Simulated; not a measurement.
# H₂O (singlet): one geometry, many settings at distance O1–H2 = 1.745 Å

What do other methods and options give for H₂O (singlet) at this geometry, and how long do they take?

Method: the settings change from run to run; program: unnamed code, Gaussian basis.

28 further runs of the same task are left out: 1 for a mislabelled method, 21 that didn't finish, 6 set aside as unsound or not needed.

## (1) The geometry

The geometry derives from a PBE0/def2-TZVP stationary point (not a proven minimum). One bond is set to the value named and the two fragments are kept rigid.

3 atoms, charge 0, spin multiplicity 1.

Atoms are counted from 1 here; the program's logs count them from 0.

Bond lengths: O1–H3 0.960 Å.

## (2) CCSDTQ/STO-3G

File in.yaml:

```yaml
crystal:
  periodic: [false, false, false]
  atoms:
    - {symbol: O, position_ang: [0.000000, -0.092053, 0.034879]}
    - {symbol: H, position_ang: [0.000000, 0.969515, -1.350076]}
    - {symbol: H, position_ang: [0.000000, 0.491675, 0.796429]}
basis:
  gaussian: {orbitals: STO-3G}
magnetization: {spin_polarized: false}
hamiltonian: {xc: {name: PBE}}
correlation: {method: ccsdtq, electrons: outside_noble_gas}
output: {forces: true}
```

The run is started by

```
$ dft run in.yaml --threads 1 --pin off --events-out ev --progress --plain --max-ram 2393MiB
```

The log of the run, shortened:

```text
Functional definition: PBE
  name "PBE"
  cite "Perdew, Burke & Ernzerhof, Phys. Rev. Lett. 77, 3865 (1996) doi:10.1103/PhysRevLett.77.3865"
  parent pbe
[...]
92 factors; integrals over basis functions are off by at most 3.4e-8 eV
[...]
mean field -2043.34224326 eV, -75.0914424128 hartree, gradient 1.6e-6 eV, S^2 0.000000; 0 other end points of the search recorded, 0 dependent functions left out; unrestricted orbitals would lower it
[...]
unrestricted determinant -2036.44696696 eV, -74.8380456824 hartree, S^2 0.8500
1 core orbitals not correlated: weight in the atoms' cores, before any rotation towards them, 1.000 or more for the frozen orbitals, at most 0.000 for the correlated occupied ones
reference -2033.80391969 eV, -74.7409154867 hartree; 4, 4 occupied and 2, 2 virtual orbitals, 92 factors
second order -2.61861598 eV of doubles, -0.03145006 eV of singles
cycle   1  -2.87724613 eV  change   -9.5e-1 eV  update   1.1e-1
[...]
cycle  16  -4.16075884 eV  change    5.7e-8 eV  update   2.4e-8
WARN: these amplitudes may be one of several solutions (largest doubles amplitude 0.46, level shift 6.64 eV)
[...]
Total energy: -2037.96467853 eV, -74.8938205539 hartree
Atom 0 at     0.000000    -0.092053     0.034879 Å, force     0.000000    -2.036844    -6.710011 eV/Å
Atom 1 at     0.000000     0.969515    -1.350076 Å, force    -0.000000    -1.766717     2.985525 eV/Å
Atom 2 at     0.000000     0.491675     0.796429 Å, force    -0.000000     3.803561     3.724485 eV/Å
Dipole moment:    -0.000000     0.190444     0.163017 e Å
```

Wall time 2 s (1 thread of Intel Xeon Platinum 8488C, shared host).

From the report: correlation -4.1608 eV; T1 0.008; largest double amplitude 0.46. The orbitals are Kohn-Sham ones, so correlation energy and T1 don't compare with those on Hartree-Fock orbitals. The report flags that the cluster equations may have other roots.

## (3) HF/6-31G

File in.yaml:

```yaml
crystal:
  periodic: [false, false, false]
  atoms:
    - {symbol: O, position_ang: [0.000000, -0.092053, 0.034879]}
    - {symbol: H, position_ang: [0.000000, 0.969515, -1.350076]}
    - {symbol: H, position_ang: [0.000000, 0.491675, 0.796429]}
basis:
  gaussian: {orbitals: 6-31G}
magnetization: {spin_polarized: false}
hamiltonian: {xc: hf}
output: {orbitals: {seedname: orbitals}}
```

The command is unchanged.

The log of the run:

```text
Functional definition: HF
  name "HF"
  cite "Fock, Z. Phys. 61, 126 (1930) doi:10.1007/BF01340294"
  parent pbe
  exchange = exact_x
  correlation = 0
140 factors; integrals over basis functions are off by at most 3.0e-4 eV
mean field evaluation 1: about -2059.1668 eV, gradient 3.7e1 eV
mean field evaluation 2: about -2059.1670 eV, gradient 3.7e1 eV
mean field evaluation 4: about -2062.9913 eV, gradient 3.9e0 eV
mean field evaluation 8: about -2063.0566 eV, gradient 6.3e-5 eV
mean field -2063.05661473 eV, -75.8159322012 hartree, gradient 2.4e-5 eV, S^2 0.000000; 0 other end points of the search recorded, 0 dependent functions left out
reference -2063.05661473 eV, -75.8159322012 hartree; 5, 5 occupied and 8, 8 virtual orbitals, 140 factors
Total energy: -2063.05661473 eV, -75.8159322012 hartree
```

Run time: 0.06 s. Hardware: 1 thread of Intel Xeon Platinum 8488C, shared host.

## (4) MP2 on UHF/6-31G

Edit in.yaml of step 3 so:

```diff
@@ -8,4 +8,4 @@
   gaussian: {orbitals: 6-31G}
-magnetization: {spin_polarized: false}
-hamiltonian: {xc: hf}
-output: {orbitals: {seedname: orbitals}}
+magnetization: {spin_polarized: true, initial_magnetization: 0}
+correlation: {method: mp2, electrons: valence}
+output: {forces: true}
```

Launched as before.

The log of the run, shortened:

```text
Functional definition: HF
  name "HF"
  cite "Fock, Z. Phys. 61, 126 (1930) doi:10.1007/BF01340294"
  parent pbe
[...]
140 factors; integrals over basis functions are off by at most 3.0e-4 eV
[...]
mean field -2064.51038332 eV, -75.8693572115 hartree, gradient 1.2e-6 eV, S^2 0.784782; 13 other end points of the search recorded, 0 dependent functions left out
1 core orbitals not correlated: weight in the atoms' cores, before any rotation towards them, 1.000 or more for the frozen orbitals, at most 0.000 for the correlated occupied ones
reference -2064.51038332 eV, -75.8693572115 hartree; 4, 4 occupied and 8, 8 virtual orbitals, 140 factors
second order -2.64395360 eV of doubles, -0.00000000 eV of singles
[...]
Total energy: -2067.15433691 eV, -75.9665207141 hartree
Atom 0 at     0.000000    -0.092053     0.034879 Å, force    -0.000000    -0.250620    -2.659236 eV/Å
Atom 1 at     0.000000     0.969515    -1.350076 Å, force     0.000000    -1.010018     1.688009 eV/Å
Atom 2 at     0.000000     0.491675     0.796429 Å, force    -0.000000     1.260638     0.971227 eV/Å
Dipole moment:    -0.000000     0.359698     0.204849 e Å
```

Run time: 0.15 s. Hardware: 1 thread of Intel Xeon Platinum 8488C, shared host.

From the report: ⟨S²⟩ of the determinant 0.785 (pure singlet: 0.00). The determinant is far from a pure spin state, so its energy mixes those of several spin states (harmless only where they are near-degenerate, as at dissociation).

## (5) CCSDTQ on UHF/6-31G

Edit in.yaml of step 4 so:

```diff
@@ -7,5 +7,5 @@
 basis:
-  gaussian: {orbitals: 6-31G}
+  gaussian: {orbitals: 6-31G, point_charges: [{charge: 0.50, position_ang: [4.203, -0.072, 0.092]}]}
 magnetization: {spin_polarized: true, initial_magnetization: 0}
-correlation: {method: mp2, electrons: valence}
-output: {forces: true}
+correlation: {method: ccsdtq, electrons: outside_noble_gas}
+scf: {omitted_lower_state_checks: [cluster_reference]}
```

Launched as before.

The log of the run, shortened:

```text
Functional definition: HF
  name "HF"
  cite "Fock, Z. Phys. 61, 126 (1930) doi:10.1007/BF01340294"
  parent pbe
[...]
220 factors; integrals over basis functions are off by at most 2.2e-8 eV
[...]
mean field -2064.54911347 eV, -75.8707805185 hartree, gradient 1.5e-6 eV, S^2 0.781065; 11 other end points of the search recorded, 0 dependent functions left out
1 core orbitals not correlated: weight in the atoms' cores, before any rotation towards them, 1.000 or more for the frozen orbitals, at most 0.000 for the correlated occupied ones
reference -2064.54911347 eV, -75.8707805185 hartree; 4, 4 occupied and 8, 8 virtual orbitals, 220 factors
second order -2.65020906 eV of doubles, -0.00000000 eV of singles
cycle   1  -2.80609696 eV  change   -1.6e-1 eV  update   5.7e-2
[...]
cycle  26  -3.72486286 eV  change   -3.0e-7 eV  update   1.5e-7
Total energy: -2068.27397633 eV, -76.0076667037 hartree
Checks for a lower state left out: cluster_reference
```

Run time: 9.5 s. Hardware: 1 thread of Intel Xeon Platinum 8488C, shared host.

From the report: ⟨S²⟩ of the determinant 0.781 (pure singlet: 0.00); correlation -3.7249 eV; T1 0.121; largest double amplitude 0.44. The determinant is far from a pure spin state, so its energy mixes those of several spin states (harmless only where they are near-degenerate, as at dissociation).

## (6) MRCISD+Q(relaxed)(8,7)/6-31G

File in.yaml:

```yaml
crystal:
  periodic: [false, false, false]
  atoms:
    - {symbol: O, position_ang: [0.000000, -0.092053, 0.034879]}
    - {symbol: H, position_ang: [0.000000, 0.969515, -1.350076]}
    - {symbol: H, position_ang: [0.000000, 0.491675, 0.796429]}
basis:
  gaussian: {orbitals: 6-31G}
correlation: {method: fic_mrcisd_q_relaxed, electrons: all, active_space: {window: {electrons: 8, orbitals: 7}, states: [{multiplicity: 1, weights: [1, 1, 0.5, 0.5]}], root: 1}}
```

Launched as before.

The log of the run:

```text
Functional definition: HF
  name "HF"
  cite "Fock, Z. Phys. 61, 126 (1930) doi:10.1007/BF01340294"
  parent pbe
  exchange = exact_x
  correlation = 0
220 factors; integrals over basis functions are off by at most 2.2e-8 eV
mean field evaluation 1: about -2059.1668 eV, gradient 3.7e1 eV
mean field evaluation 2: about -2059.1670 eV, gradient 3.7e1 eV
mean field evaluation 4: about -2062.9914 eV, gradient 3.9e0 eV
mean field evaluation 8: about -2063.0566 eV, gradient 6.3e-5 eV
mean field -2063.05663279 eV, -75.8159328649 hartree, gradient 2.0e-6 eV, S^2 0.000000; 0 other end points of the search recorded, 0 dependent functions left out; unrestricted orbitals would lower it
[... 1 line left out ...]
state -2066.72125010 eV, -75.9506050671 hartree
state -2064.48828801 eV, -75.8685452239 hartree
state -2060.71875484 eV, -75.7300174351 hartree
state -2056.15307233 eV, -75.5622316974 hartree
contracted CI cycle   1: correlation 0.00000000 eV, 0.0000000000 hartree, residual 1.24e1 eV
contracted CI cycle   2: correlation -1.42161228 eV, -0.0522432878 hartree, residual 2.56e0 eV
contracted CI cycle   3: correlation -1.48251540 eV, -0.0544814360 hartree, residual 1.33e0 eV
contracted CI cycle   4: correlation -1.50013238 eV, -0.0551288480 hartree, residual 4.43e-1 eV
contracted CI cycle   5: correlation -1.50223023 eV, -0.0552059429 hartree, residual 1.38e-1 eV
contracted CI cycle   6: correlation -1.50247497 eV, -0.0552149367 hartree, residual 4.88e-2 eV
contracted CI cycle   7: correlation -1.50250317 eV, -0.0552159731 hartree, residual 2.28e-2 eV
contracted CI cycle   8: correlation -1.50250951 eV, -0.0552162060 hartree, residual 8.92e-3 eV
contracted CI cycle   9: correlation -1.50251042 eV, -0.0552162396 hartree, residual 3.51e-3 eV
contracted CI cycle  10: correlation -1.50251058 eV, -0.0552162453 hartree, residual 1.23e-3 eV
state -2066.72125010 eV, -75.9506050671 hartree; corrected -2068.25077312 eV, -76.0068140013 hartree
contracted CI cycle   1: correlation -0.00000000 eV, -0.0000000000 hartree, residual 1.35e1 eV
contracted CI cycle   2: correlation -1.69383478 eV, -0.0622472801 hartree, residual 2.67e0 eV
contracted CI cycle   3: correlation -1.76440540 eV, -0.0648407026 hartree, residual 9.79e-1 eV
contracted CI cycle   4: correlation -1.77457180 eV, -0.0652143109 hartree, residual 3.02e-1 eV
contracted CI cycle   5: correlation -1.77563920 eV, -0.0652535369 hartree, residual 1.26e-1 eV
contracted CI cycle   6: correlation -1.77588257 eV, -0.0652624809 hartree, residual 4.34e-2 eV
contracted CI cycle   7: correlation -1.77592387 eV, -0.0652639986 hartree, residual 2.61e-2 eV
contracted CI cycle   8: correlation -1.77593627 eV, -0.0652644541 hartree, residual 1.24e-2 eV
contracted CI cycle   9: correlation -1.77593816 eV, -0.0652645237 hartree, residual 4.31e-3 eV
contracted CI cycle  10: correlation -1.77593841 eV, -0.0652645327 hartree, residual 1.65e-3 eV
contracted CI cycle  11: correlation -1.77593844 eV, -0.0652645340 hartree, residual 6.31e-4 eV
state -2064.48828801 eV, -75.8685452239 hartree; corrected -2066.30086227 eV, -75.9351560995 hartree
contracted CI cycle   1: correlation 0.00000000 eV, 0.0000000000 hartree, residual 1.32e1 eV
contracted CI cycle   2: correlation -1.67602139 eV, -0.0615926501 hartree, residual 2.75e0 eV
contracted CI cycle   3: correlation -1.74771305 eV, -0.0642272701 hartree, residual 2.02e0 eV
contracted CI cycle   4: correlation -1.88895330 eV, -0.0694177533 hartree, residual 4.06e0 eV
contracted CI cycle   5: correlation -1.75110406 eV, -0.0643518871 hartree, residual 1.27e0 eV
contracted CI cycle   6: correlation -1.76904562 eV, -0.0650112273 hartree, residual 4.28e-1 eV
contracted CI cycle   7: correlation -1.77081885 eV, -0.0650763925 hartree, residual 2.52e-1 eV
contracted CI cycle   8: correlation -1.77160942 eV, -0.0651054454 hartree, residual 1.57e-1 eV
contracted CI cycle   9: correlation -1.77541500 eV, -0.0652452977 hartree, residual 1.03e0 eV
[... 371 lines left out ...]
contracted CI cycle  21: correlation -2.19350058 eV, -0.0806096596 hartree, residual 3.41e-2 eV
contracted CI cycle  22: correlation -2.19351624 eV, -0.0806102351 hartree, residual 4.48e-2 eV
contracted CI cycle  23: correlation -2.19345139 eV, -0.0806078518 hartree, residual 1.30e-1 eV
contracted CI cycle  24: correlation -2.19351484 eV, -0.0806101835 hartree, residual 1.94e-2 eV
contracted CI cycle  25: correlation -2.19351749 eV, -0.0806102808 hartree, residual 1.17e-2 eV
contracted CI cycle  26: correlation -2.19349967 eV, -0.0806096260 hartree, residual 1.16e-1 eV
contracted CI cycle  27: correlation -2.19351746 eV, -0.0806102797 hartree, residual 9.60e-3 eV
contracted CI cycle  28: correlation -2.19351853 eV, -0.0806103193 hartree, residual 8.11e-3 eV
contracted CI cycle  29: correlation -2.19351759 eV, -0.0806102846 hartree, residual 1.29e-2 eV
contracted CI cycle  30: correlation -2.19351829 eV, -0.0806103102 hartree, residual 5.67e-3 eV
contracted CI cycle  31: correlation -2.19351860 eV, -0.0806103219 hartree, residual 2.79e-3 eV
contracted CI cycle  32: correlation -2.19351889 eV, -0.0806103323 hartree, residual 9.19e-3 eV
contracted CI cycle  33: correlation -2.19351858 eV, -0.0806103210 hartree, residual 2.82e-3 eV
contracted CI cycle  34: correlation -2.19351865 eV, -0.0806103237 hartree, residual 1.49e-3 eV
state -2060.27510780 eV, -75.7137137072 hartree; corrected -2062.53085588 eV, -75.7966109200 hartree
contracted CI cycle   1: correlation -0.00000000 eV, -0.0000000000 hartree, residual 1.41e1 eV
contracted CI cycle   2: correlation -2.31370055 eV, -0.0850269270 hartree, residual 3.16e0 eV
contracted CI cycle   3: correlation -2.44747133 eV, -0.0899429122 hartree, residual 1.60e0 eV
contracted CI cycle   4: correlation -2.50379232 eV, -0.0920126705 hartree, residual 2.06e0 eV
contracted CI cycle   5: correlation -2.47168784 eV, -0.0908328529 hartree, residual 1.24e0 eV
contracted CI cycle   6: correlation -2.48289749 eV, -0.0912447999 hartree, residual 4.67e-1 eV
contracted CI cycle   7: correlation -2.48470731 eV, -0.0913113096 hartree, residual 2.41e-1 eV
contracted CI cycle   8: correlation -2.48714975 eV, -0.0914010673 hartree, residual 5.54e-1 eV
contracted CI cycle   9: correlation -2.48503786 eV, -0.0913234570 hartree, residual 8.03e-1 eV
contracted CI cycle  10: correlation -2.48624582 eV, -0.0913678485 hartree, residual 1.90e-1 eV
contracted CI cycle  11: correlation -2.48515736 eV, -0.0913278484 hartree, residual 2.39e-1 eV
contracted CI cycle  12: correlation -2.48577847 eV, -0.0913506737 hartree, residual 1.20e-1 eV
contracted CI cycle  13: correlation -2.48581324 eV, -0.0913519518 hartree, residual 9.56e-2 eV
contracted CI cycle  14: correlation -2.48580727 eV, -0.0913517321 hartree, residual 8.05e-2 eV
contracted CI cycle  15: correlation -2.48588274 eV, -0.0913545058 hartree, residual 4.67e-2 eV
contracted CI cycle  16: correlation -2.48592116 eV, -0.0913559176 hartree, residual 3.24e-2 eV
contracted CI cycle  17: correlation -2.48593847 eV, -0.0913565537 hartree, residual 1.69e-2 eV
contracted CI cycle  18: correlation -2.48594269 eV, -0.0913567087 hartree, residual 8.05e-3 eV
contracted CI cycle  19: correlation -2.48594428 eV, -0.0913567672 hartree, residual 8.91e-3 eV
contracted CI cycle  20: correlation -2.48594431 eV, -0.0913567683 hartree, residual 7.80e-3 eV
contracted CI cycle  21: correlation -2.48594423 eV, -0.0913567653 hartree, residual 5.39e-3 eV
contracted CI cycle  22: correlation -2.48594465 eV, -0.0913567808 hartree, residual 2.91e-3 eV
contracted CI cycle  23: correlation -2.48594480 eV, -0.0913567864 hartree, residual 2.99e-3 eV
contracted CI cycle  24: correlation -2.48594515 eV, -0.0913567991 hartree, residual 5.41e-3 eV
contracted CI cycle  25: correlation -2.48594522 eV, -0.0913568019 hartree, residual 6.95e-3 eV
contracted CI cycle  26: correlation -2.48594515 eV, -0.0913567992 hartree, residual 5.42e-3 eV
contracted CI cycle  27: correlation -2.48594486 eV, -0.0913567887 hartree, residual 1.95e-3 eV
contracted CI cycle  28: correlation -2.48594492 eV, -0.0913567907 hartree, residual 1.27e-3 eV
state -2056.43987047 eV, -75.5727713347 hartree; corrected -2059.04962212 eV, -75.6686779389 hartree
state -2066.22407651 eV, -75.9323342746 hartree; corrected -2068.24999230 eV, -76.0067853069 hartree
state -2064.28532442 eV, -75.8610864497 hartree; corrected -2066.30109380 eV, -75.9351646078 hartree
state -2060.27510780 eV, -75.7137137072 hartree; corrected -2062.53085588 eV, -75.7966109200 hartree
state -2056.43987047 eV, -75.5727713347 hartree; corrected -2059.04962212 eV, -75.6686779389 hartree
WARN: the results are in doubt because another end's mean lies 0.260 eV lower, and its corrected mean 0.058 eV higher
Total energy: -2066.30109380 eV, -75.9351646078 hartree
In doubt: another end's mean lies 0.260 eV lower, and its corrected mean 0.058 eV higher
```

Run time: 23 s. Hardware: 1 thread of Intel Xeon Platinum 8488C, shared host.

From the report: 1,225 determinants; active occupations (of the averaged states) 1.99, 1.86, 1.75, 1.50, 0.70, 0.19, 0.01. Mind the lines of doubt at the end of the log.

## (7) All runs side by side

Where basis and cores are those of an earlier FCI/6-31G run (-2068.2263 eV), and the state is the same kind, the miss against it is given. † marks a result that the program doubts.

```csv
level,correlated,functions,energy (eV),from FCI (meV),time
CCSDTQ/STO-3G (on PBE orbitals) †,outside noble gas,7,-2037.9647,,2 s
HF/6-31G,,13,-2063.0566,5169.7,0.06 s
MP2 on UHF/6-31G,valence,13,-2067.1543,1071.9,0.15 s
CCSDTQ on UHF/6-31G (beside a point charge),outside noble gas,13,-2068.2740,,9.5 s
"MRCISD+Q(relaxed)(8,7)/6-31G (excited root 1 of an average) †",all,13,-2066.3011,,23 s
```

## (8) What came out

| quantity | value |
| --- | --- |
| runs | 5 |
| quickest | HF/6-31G, 0.06 s |
| slowest | MRCISD+Q(relaxed)(8,7)/6-31G (excited root 1 of an average) †, 23 s |

**Reading.** Total energies in different bases, with other cores or another treatment of relativity can't be set against each other. MRCISD+Q(relaxed)(8,7)/6-31G (excited root 1 of an average) † took 375 times as long as HF/6-31G; the jobs differ in more than the method. Hartree-Fock, CASSCF and CASCI lack dynamic correlation by design.
